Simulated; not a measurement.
# CF (quartet): correlated methods under varied settings at distance C1–F2 = 1.079 Å

Aim: run CF (quartet) at one geometry under a spread of methods and options, and see what each costs and gives.

Program: an electronic-structure code, Gaussian basis. Level of theory: the settings change from run to run. These are calculated values, not measurements.

18 further runs of the same task are left out: 14 that didn't finish, 4 set aside as unsound or not needed.

**1. The system**

The geometry derives from a PBE0/def2-TZVP stationary point (not a proven minimum). One bond is set to the value named and the two fragments are kept rigid.

2 atoms, charge 0, spin multiplicity 4.

Atoms are counted from 1 here; the program's logs count them from 0.

Bond lengths: C1–F2 1.079 Å.

As a file:

```xyz
2
charge 0, multiplicity 4
C     0.00000    0.00000    0.00000
F     0.00000    0.00000    1.07900
```

**2. MP2 on UHF/def2-SVPD**

File in.yaml:

```yaml
crystal:
  periodic: [false, false, false]
  atoms:
    - {symbol: C, position_ang: [0.000000, 0.000000, 0.000000]}
    - {symbol: F, position_ang: [0.000000, 0.000000, 1.079000]}
basis:
  gaussian: {orbitals: def2-SVPD}
magnetization: {spin_polarized: true, initial_magnetization: 3}
correlation: {method: mp2, electrons: all}
```

On the command line:

```
$ dft run in.yaml --threads 1 --pin off --events-out ev --progress --plain --max-ram 2393MiB
```

Output:

```text
Functional definition: HF
  name "HF"
  cite "Fock, Z. Phys. 61, 126 (1930) doi:10.1007/BF01340294"
  parent pbe
  exchange = exact_x
  correlation = 0
425 factors; integrals over basis functions are off by at most 1.1e-3 eV
mean field evaluation 1: about -3723.3245 eV, gradient 1.4e1 eV
mean field evaluation 2: about -3723.3327 eV, gradient 1.4e1 eV
mean field evaluation 4: about -3725.3517 eV, gradient 3.1e0 eV
mean field evaluation 8: about -3725.4447 eV, gradient 1.1e-1 eV
mean field -3725.44475422 eV, -136.9075695203 hartree, gradient 2.9e-6 eV, S^2 3.755927; 0 other end points of the search recorded, 0 dependent functions left out
reference -3725.44475422 eV, -136.9075695203 hartree; 9, 6 occupied and 34, 37 virtual orbitals, 425 factors
second order -6.54594206 eV of doubles, -0.00000000 eV of singles
Total energy: -3731.99069627 eV, -137.1481284539 hartree
```

It took 0.18 s on 1 thread of Arm Neoverse V2, shared host.

From the report: ⟨S²⟩ of the determinant 3.756 (pure quartet: 3.75).

**3. CCSD(T) on ROHF/6-31G**

File in.yaml:

```yaml
crystal:
  periodic: [false, false, false]
  atoms:
    - {symbol: C, position_ang: [0.000000, 0.000000, 0.000000]}
    - {symbol: F, position_ang: [0.000000, 0.000000, 1.079000]}
basis:
  gaussian: {orbitals: 6-31G, point_charges: [{charge: -0.50, position_ang: [2.698, -0.064, -0.301]}]}
magnetization: {spin_polarized: false, initial_magnetization: 3}
correlation: {method: ccsd_t, electrons: outside_noble_gas}
```

The command is unchanged.

Output:

```text
Functional definition: HF
  name "HF"
  cite "Fock, Z. Phys. 61, 126 (1930) doi:10.1007/BF01340294"
  parent pbe
  exchange = exact_x
  correlation = 0
203 factors; integrals over basis functions are off by at most 1.6e-4 eV
mean field evaluation 1: about -3724.6272 eV, gradient 1.5e1 eV
mean field evaluation 2: about -3724.6401 eV, gradient 1.5e1 eV
mean field evaluation 4: about -3726.2309 eV, gradient 9.0e-1 eV
mean field evaluation 8: about -3726.2371 eV, gradient 6.6e-4 eV
mean field -3726.23709514 eV, -136.9366875123 hartree, gradient 7.0e-6 eV, S^2 3.750000; 0 other end points of the search recorded, 0 dependent functions left out
mean field evaluation 16: about -3724.2952 eV, gradient 1.3e1 eV
2 core orbitals not correlated: weight in the atoms' cores, before any rotation towards them, 1.000 or more for the frozen orbitals, at most 0.000 for the correlated occupied ones
reference -3726.23709514 eV, -136.9366875123 hartree; 7, 4 occupied and 9, 12 virtual orbitals, 203 factors
second order -3.72791917 eV of doubles, -0.05553987 eV of singles
cycle   1  -3.82494986 eV  change   -4.0e-2 eV  update   4.3e-2
cycle   2  -3.92759601 eV  change   -1.0e-1 eV  update   1.3e-2
cycle   3  -3.95105724 eV  change   -2.3e-2 eV  update   6.4e-3
cycle   4  -3.94849896 eV  change    2.6e-3 eV  update   1.4e-3
cycle   5  -3.94829713 eV  change    2.0e-4 eV  update   3.6e-4
cycle   6  -3.94829783 eV  change   -7.0e-7 eV  update   1.1e-4
cycle   7  -3.94828518 eV  change    1.3e-5 eV  update   4.3e-5
cycle   8  -3.94829918 eV  change   -1.4e-5 eV  update   1.7e-5
cycle   9  -3.94829862 eV  change    5.5e-7 eV  update   4.1e-6
perturbative correction -0.04234218 eV, -0.0015560464 hartree
Total energy: -3730.22773595 eV, -137.0833408569 hartree
```

It took 0.15 s on 1 thread of Arm Neoverse V2, shared host.

From the report: correlation -3.9906 eV; T1 0.015; largest double amplitude 0.03.

**4. HF/def2-SVPD**

File in.yaml:

```yaml
crystal:
  periodic: [false, false, false]
  atoms:
    - {symbol: C, position_ang: [0.000000, 0.000000, 0.000000]}
    - {symbol: F, position_ang: [0.000000, 0.000000, 1.079000]}
basis:
  gaussian: {orbitals: def2-SVPD}
magnetization: {spin_polarized: false, initial_magnetization: 3}
hamiltonian: {xc: hf, pseudopotentials: {relativity: none}}
output: {orbitals: {seedname: orbitals}}
```

The command is unchanged.

Output:

```text
Functional definition: HF
  name "HF"
  cite "Fock, Z. Phys. 61, 126 (1930) doi:10.1007/BF01340294"
  parent pbe
  exchange = exact_x
  correlation = 0
430 factors; their error is unknown
mean field evaluation 1: about -3723.3852 eV, gradient 1.6e1 eV
mean field evaluation 2: about -3725.0445 eV, gradient 6.1e0 eV
mean field evaluation 4: about -3725.2036 eV, gradient 8.7e-1 eV
mean field evaluation 8: about -3725.3457 eV, gradient 2.4e-1 eV
mean field -3725.34583549 eV, -136.9039343240 hartree, gradient 1.3e-5 eV, S^2 3.750000; 0 other end points of the search recorded, 0 dependent functions left out
reference -3725.34583549 eV, -136.9039343240 hartree; 9, 6 occupied and 34, 37 virtual orbitals, 430 factors
Total energy: -3725.34583549 eV, -136.9039343240 hartree
```

Run time: 0.09 s. Hardware: 1 thread of Arm Neoverse V2, shared host.

**5. BCCD(T) on UHF/def2-mTZVP**

File in.yaml:

```yaml
crystal:
  periodic: [false, false, false]
  atoms:
    - {symbol: C, position_ang: [0.000000, 0.000000, 0.000000]}
    - {symbol: F, position_ang: [0.000000, 0.000000, 1.079000]}
basis:
  gaussian: {orbitals: def2-mTZVP}
magnetization: {spin_polarized: true, initial_magnetization: 3}
correlation: {method: bccd_t, electrons: valence, diis_vectors: 1}
```

Launched as before.

Output:

```text
Functional definition: HF
  name "HF"
  cite "Fock, Z. Phys. 61, 126 (1930) doi:10.1007/BF01340294"
  parent pbe
  exchange = exact_x
  correlation = 0
321 factors; integrals over basis functions are off by at most 8.3e-4 eV
mean field evaluation 1: about -3727.3224 eV, gradient 1.4e1 eV
mean field evaluation 2: about -3727.3317 eV, gradient 1.4e1 eV
mean field evaluation 4: about -3729.4568 eV, gradient 3.4e0 eV
mean field evaluation 8: about -3729.5691 eV, gradient 1.1e-1 eV
mean field evaluation 16: about -3729.5333 eV, gradient 1.4e0 eV
mean field -3729.56922051 eV, -137.0591408609 hartree, gradient 3.8e-6 eV, S^2 3.756101; 0 other end points of the search recorded, 0 dependent functions left out
2 core orbitals not correlated: weight in the atoms' cores, before any rotation towards them, 1.000 or more for the frozen orbitals, at most 0.000 for the correlated occupied ones
reference -3729.56922051 eV, -137.0591408609 hartree; 7, 4 occupied and 29, 32 virtual orbitals, 321 factors
second order -6.39213410 eV of doubles, -0.00000000 eV of singles
cycle   1  -6.44843221 eV  change   -5.6e-2 eV  update   5.2e-2
cycle   2  -6.57780110 eV  change   -1.3e-1 eV  update   1.5e-2
cycle   3  -6.58608290 eV  change   -8.3e-3 eV  update   9.5e-3
cycle   4  -6.60069471 eV  change   -1.5e-2 eV  update   4.6e-3
cycle   5  -6.60084337 eV  change   -1.5e-4 eV  update   2.5e-3
cycle   6  -6.60222296 eV  change   -1.4e-3 eV  update   8.3e-4
cycle   7  -6.60184521 eV  change    3.8e-4 eV  update   5.0e-4
cycle   8  -6.60198532 eV  change   -1.4e-4 eV  update   2.7e-4
cycle   9  -6.60186318 eV  change    1.2e-4 eV  update   1.3e-4
cycle  10  -6.60194750 eV  change   -8.4e-5 eV  update   3.4e-5
cycle  11  -6.60193549 eV  change    1.2e-5 eV  update   1.8e-5
cycle  12  -6.60193848 eV  change   -3.0e-6 eV  update   7.9e-6
perturbative correction -0.16387962 eV, -0.0060224651 hartree
Total energy: -3736.33503862 eV, -137.3077800903 hartree
```

Wall time 0.69 s (1 thread of Arm Neoverse V2, shared host).

From the report: ⟨S²⟩ of the determinant 3.756 (pure quartet: 3.75); correlation -6.7658 eV; largest double amplitude 0.03.

**6. CASSCF(3,4)/def2-SVPD**

File in.yaml:

```yaml
crystal:
  periodic: [false, false, false]
  atoms:
    - {symbol: C, position_ang: [0.000000, 0.000000, 0.000000]}
    - {symbol: F, position_ang: [0.000000, 0.000000, 1.079000]}
basis:
  gaussian: {orbitals: def2-SVPD}
magnetization: {spin_polarized: false, initial_magnetization: 3}
correlation: {active_space: {window: {electrons: 3, orbitals: 4}}}
accuracy: high
```

Launched as before.

Output:

```text
Functional definition: HF
  name "HF"
  cite "Fock, Z. Phys. 61, 126 (1930) doi:10.1007/BF01340294"
  parent pbe
  exchange = exact_x
  correlation = 0
777 factors; integrals over basis functions are off by at most 3.2e-9 eV
mean field evaluation 1: about -3723.5168 eV, gradient 1.6e1 eV
mean field evaluation 2: about -3723.5223 eV, gradient 1.6e1 eV
mean field evaluation 4: about -3725.3269 eV, gradient 1.8e0 eV
mean field evaluation 8: about -3725.3461 eV, gradient 1.6e-4 eV
mean field -3725.34610112 eV, -136.9039440857 hartree, gradient 3.0e-8 eV, S^2 3.750000; 0 other end points of the search recorded, 0 dependent functions left out
reference -3725.34610112 eV, -136.9039440857 hartree; 9, 6 occupied and 34, 37 virtual orbitals, 777 factors
state -3725.34610112 eV, -136.9039440857 hartree
Total energy: -3725.34610112 eV, -136.9039440857 hartree
```

It took 0.54 s on 1 thread of Arm Neoverse V2, shared host.

From the report: 4 determinants; active occupations 1.00, 1.00, 1.00, 0.00. With so small a space the active step adds no correlation: the energy is the mean field's.

**7. CCSDT on ROHF/6-31G**

File in.yaml:

```yaml
crystal:
  periodic: [false, false, false]
  atoms:
    - {symbol: C, position_ang: [0.000000, 0.000000, 0.000000]}
    - {symbol: F, position_ang: [0.000000, 0.000000, 1.079000]}
basis:
  gaussian: {orbitals: 6-31G}
magnetization: {spin_polarized: false, initial_magnetization: 3}
correlation: {method: ccsdt, electrons: all}
```

Launched as before.

Output:

```text
Functional definition: HF
  name "HF"
  cite "Fock, Z. Phys. 61, 126 (1930) doi:10.1007/BF01340294"
  parent pbe
  exchange = exact_x
  correlation = 0
346 factors; integrals over basis functions are off by at most 2.9e-8 eV
mean field evaluation 1: about -3724.5854 eV, gradient 1.5e1 eV
mean field evaluation 2: about -3724.5985 eV, gradient 1.5e1 eV
mean field evaluation 4: about -3726.1854 eV, gradient 8.8e-1 eV
mean field evaluation 8: about -3726.1917 eV, gradient 8.2e-4 eV
mean field evaluation 16: about -3726.1917 eV, gradient 7.3e-6 eV
mean field -3726.19172032 eV, -136.9350200183 hartree, gradient 7.3e-6 eV, S^2 3.750000; 0 other end points of the search recorded, 0 dependent functions left out
reference -3726.19172032 eV, -136.9350200183 hartree; 9, 6 occupied and 9, 12 virtual orbitals, 346 factors
second order -3.79975122 eV of doubles, -0.05721664 eV of singles
cycle   1  -3.89186466 eV  change   -3.4e-2 eV  update   4.7e-2
cycle   2  -4.02046124 eV  change   -1.3e-1 eV  update   1.6e-2
cycle   3  -4.07088106 eV  change   -5.0e-2 eV  update   8.8e-3
cycle   4  -4.06726826 eV  change    3.6e-3 eV  update   2.2e-3
cycle   5  -4.06635056 eV  change    9.2e-4 eV  update   8.1e-4
cycle   6  -4.06669608 eV  change   -3.5e-4 eV  update   2.1e-4
cycle   7  -4.06677805 eV  change   -8.2e-5 eV  update   8.1e-5
cycle   8  -4.06675815 eV  change    2.0e-5 eV  update   2.6e-5
cycle   9  -4.06676433 eV  change   -6.2e-6 eV  update   9.5e-6
cycle  10  -4.06676771 eV  change   -3.4e-6 eV  update   3.8e-6
cycle  11  -4.06676782 eV  change   -1.0e-7 eV  update   1.3e-6
Total energy: -3730.25848814 eV, -137.0844709790 hartree
```

Run time: 1.2 s. Hardware: 1 thread of Arm Neoverse V2, shared host.

From the report: correlation -4.0668 eV; T1 0.012; largest double amplitude 0.04.

**8. CASCI(3,6)/def2-SVP**

File in.yaml:

```yaml
crystal:
  periodic: [false, false, false]
  atoms:
    - {symbol: C, position_ang: [0.000000, 0.000000, 0.000000]}
    - {symbol: F, position_ang: [0.000000, 0.000000, 1.079000]}
basis:
  gaussian: {orbitals: def2-SVP}
magnetization: {spin_polarized: false, initial_magnetization: 3}
correlation: {active_space: {window: {electrons: 3, orbitals: 6}, fixed_orbitals: true, states: [{multiplicity: 4, weights: [1, 0.5, 0.5]}], root: 2}}
accuracy: high
scf: {lower_state_search: light}
```

Same command.

Output:

```text
Functional definition: HF
  name "HF"
  cite "Fock, Z. Phys. 61, 126 (1930) doi:10.1007/BF01340294"
  parent pbe
  exchange = exact_x
  correlation = 0
518 factors; integrals over basis functions are off by at most 3.7e-9 eV
mean field evaluation 1: about -3723.5029 eV, gradient 1.5e1 eV
mean field evaluation 2: about -3723.5078 eV, gradient 1.5e1 eV
mean field evaluation 4: about -3725.0512 eV, gradient 1.2e0 eV
mean field evaluation 8: about -3725.0606 eV, gradient 6.9e-5 eV
mean field -3725.06060370 eV, -136.8934522492 hartree, gradient 2.3e-8 eV, S^2 3.750000; 0 other end points of the search recorded, 0 dependent functions left out
reference -3725.06060370 eV, -136.8934522492 hartree; 9, 6 occupied and 19, 22 virtual orbitals, 518 factors
state -3725.10475650 eV, -136.8950748345 hartree
state -3715.23760332 eV, -136.5324636435 hartree
state -3715.05858277 eV, -136.5258847597 hartree
WARN: the results are in doubt because the space or a class takes a part of the degenerate orbitals at 17.9455 eV
Total energy: -3715.05858277 eV, -136.5258847597 hartree
In doubt: the space or a class takes a part of the degenerate orbitals at 17.9455 eV
```

Wall time 0.15 s (1 thread of Arm Neoverse V2, shared host).

From the report: Mind the lines of doubt at the end of the log.

**9. CCSD on ROHF/6-31G**

File in.yaml:

```yaml
crystal:
  periodic: [false, false, false]
  atoms:
    - {symbol: C, position_ang: [0.000000, 0.000000, 0.000000]}
    - {symbol: F, position_ang: [0.000000, 0.000000, 1.079000]}
basis:
  gaussian: {orbitals: 6-31G}
magnetization: {spin_polarized: false, initial_magnetization: 3}
correlation: {method: ccsd, electrons: outside_noble_gas}
accuracy: high
scf: {omitted_lower_state_checks: [cluster_reference]}
output: {forces: true}
```

Same command.

Output:

```text
Functional definition: HF
  name "HF"
  cite "Fock, Z. Phys. 61, 126 (1930) doi:10.1007/BF01340294"
  parent pbe
  exchange = exact_x
  correlation = 0
these checks for a lower state are left out or cut short: cluster_reference
356 factors; integrals over basis functions are off by at most 4.0e-9 eV
mean field evaluation 1: about -3724.5854 eV, gradient 1.5e1 eV
mean field evaluation 2: about -3724.5985 eV, gradient 1.5e1 eV
mean field evaluation 4: about -3726.1854 eV, gradient 8.8e-1 eV
mean field evaluation 8: about -3726.1917 eV, gradient 8.2e-4 eV
mean field -3726.19172034 eV, -136.9350200191 hartree, gradient 8.8e-8 eV, S^2 3.750000; 0 other end points of the search recorded, 0 dependent functions left out
2 core orbitals not correlated: weight in the atoms' cores, before any rotation towards them, 1.000 or more for the frozen orbitals, at most 0.000 for the correlated occupied ones
reference -3726.19172034 eV, -136.9350200191 hartree; 7, 4 occupied and 9, 12 virtual orbitals, 356 factors
second order -3.74345563 eV of doubles, -0.05637431 eV of singles
cycle   1  -3.83933719 eV  change   -3.8e-2 eV  update   4.4e-2
cycle   2  -3.94325367 eV  change   -1.0e-1 eV  update   1.3e-2
cycle   3  -3.96724146 eV  change   -2.4e-2 eV  update   6.5e-3
cycle   4  -3.96462646 eV  change    2.6e-3 eV  update   1.4e-3
cycle   5  -3.96440075 eV  change    2.3e-4 eV  update   3.4e-4
cycle   6  -3.96439806 eV  change    2.7e-6 eV  update   8.1e-5
cycle   7  -3.96438567 eV  change    1.2e-5 eV  update   1.8e-5
cycle   8  -3.96439159 eV  change   -5.9e-6 eV  update   5.5e-6
cycle   9  -3.96439211 eV  change   -5.2e-7 eV  update   1.6e-6
cycle  10  -3.96439191 eV  change    2.0e-7 eV  update   4.4e-7
cycle  11  -3.96439199 eV  change   -8.4e-8 eV  update   1.5e-7
cycle  12  -3.96439194 eV  change    4.7e-8 eV  update   5.3e-8
cycle  13  -3.96439195 eV  change   -9.5e-9 eV  update   1.5e-8
cycle  14  -3.96439205 eV  change   -9.2e-8 eV  update   4.3e-8
cycle  15  -3.96439202 eV  change    2.2e-8 eV  update   1.3e-8
cycle  16  -3.96439202 eV  change    1.9e-9 eV  update   3.3e-9
cycle  17  -3.96439202 eV  change  -8.8e-10 eV  update   1.0e-9
cycle  18  -3.96439202 eV  change  -7.2e-10 eV  update  4.2e-10
the calculation of the forces begins
Total energy: -3730.15611236 eV, -137.0807087388 hartree
Atom 0 at     0.000000     0.000000     0.000000 Å, force     0.000000    -0.000000   -31.686352 eV/Å
Atom 1 at     0.000000     0.000000     1.079000 Å, force    -0.000000     0.000000    31.686352 eV/Å
Dipole moment:    -0.000000     0.000000    -0.084398 e Å
Checks for a lower state left out: cluster_reference
```

It took 0.39 s on 1 thread of Arm Neoverse V2, shared host.

From the report: correlation -3.9644 eV; T1 0.016; largest double amplitude 0.04.

[end of part 1 of 2]
